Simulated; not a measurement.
With plane-wave PAW PBEsol, Pb in the fcc (Cu type) structure (Fm-3m) relaxes to a = 4.935 Å. Pb has 12 nearest neighbours from 3.49 Å (cuboctahedral).

Electronic character: metallic (no gap).

The bulk modulus is 47.7 GPa. The relaxed-ion elastic constants in GPa are C11 = 54.8, C12 = 43.4, C44 = 18.7. The elastic constants imply a Debye temperature near 109 K.

Measured, for comparison: a (Å) 4.902 [static lattice; 0 K; as given in Gábor I. Csonka, John P. Perdew, Adrienn Ruzsinszky et al., Physical Review B (2009), arXiv:0903.4037] against 4.935; B₀ (GPa) 47.0 [static lattice; 0 K; as given in H. Levämäki, M. P. J. Punkkinen, K. Kokko et al., Physical Review B (2014), arXiv:1402.3671] against 47.7; C11 (GPa) 50.0 [temperature not stated; as given in Tobias Brink, Lena Langenohl, Hanna Bishara et al., Physical review. B. (2023), arXiv:2211.14170] against 54.8. The calculation is for a static lattice.

The cell was relaxed with PBEsol under the symmetry of its start. As this level gives no gap, shear constants depend on the k-mesh and smearing (Fermi–Dirac, 0.1 eV here). Spin–orbit coupling is left out wherever it is not named.

Potentials: the later of the program's two PAW sets.
